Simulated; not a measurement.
System: AlCl3, charge 0, singlet. AlCl3 (SMILES [Cl][Al]([Cl])[Cl]).
B3LYP-D3(BJ)/def2-TZVP minimum from the program:
```xyz
4

Al     0.0000     0.0000     0.0000
Cl    -0.0059     2.0762     0.0283
Cl     1.8011    -1.0328    -0.0289
Cl    -1.7952    -1.0434     0.0007
```

Wanted: enthalpy of formation at 298 K (by atomisation, with harmonic B3LYP-D3(BJ) thermal terms and the atoms' measured values of the G2/97 table; no spin-orbit terms), in kcal/mol. UHF or UKS for unpaired electrons; spin-orbit terms are left out. CBS(X,Y): correlation extrapolated as X^-3, Hartree-Fock from the larger set (Q,5: extrapolated as (X+1)exp(-9√X)). A bracket is a step between two methods taken in the basis named. Functionals run without relativity, which enters their misses. Double hybrids freeze cores in their MP2 part. '+ core + X2C': CCSD(T) terms for core correlation (cc-pwCVTZ, 1s frozen past Ne) and scalar relativity (cc-pVTZ-DK). Where a partner has so few electrons that a lower coupled-cluster level is exact, that level stands in.

Measured: -139.7 kcal/mol, -584.5 kJ/mol (G2/97 table in ASE (Curtiss et al.)); atomic spin-orbit terms, which the calculations lack, would raise the computed values.

Task: How far off this value is PBE/def2-TZVPD, in which direction, and which of these levels come nearer: r2SCAN/def2-TZVPD, B3LYP/def2-TZVPD, wB97M-V/def2-TZVPD, B2PLYP/def2-TZVPD, CCSD(T)/CBS(cc-pV(Q+d)Z,cc-pV(5+d)Z) + core + X2C?

Result: PBE gives -139.8 kcal/mol, 0.1 kcal/mol below it. Errors of the others: r2SCAN/def2-TZVPD -7.9; B3LYP/def2-TZVPD 12.0; wB97M-V/def2-TZVPD -4.7; B2PLYP/def2-TZVPD 5.2; CCSD(T)/CBS(cc-pV(Q+d)Z,cc-pV(5+d)Z) + core + X2C -6.0; CCSD(T)/CBS(cc-pV(Q+d)Z,cc-pV(5+d)Z) + [CCSDT(Q) - CCSD(T)]/cc-pV(D+d)Z + core + X2C -6.3 kcal/mol. Nearer than PBE: none, as computed without spin-orbit terms. These terms exceed PBE's miss: they would put PBE above the measured value and bring the levels that lie well below it closer, so PBE's near-perfect agreement is partly a cancellation and the order could change. The highest level lies far from the tabulated value, which was not checked at its source: the missing spin-orbit terms explain part of the gap, and a fault in the tabulated values of the molecule or the atoms is possible.
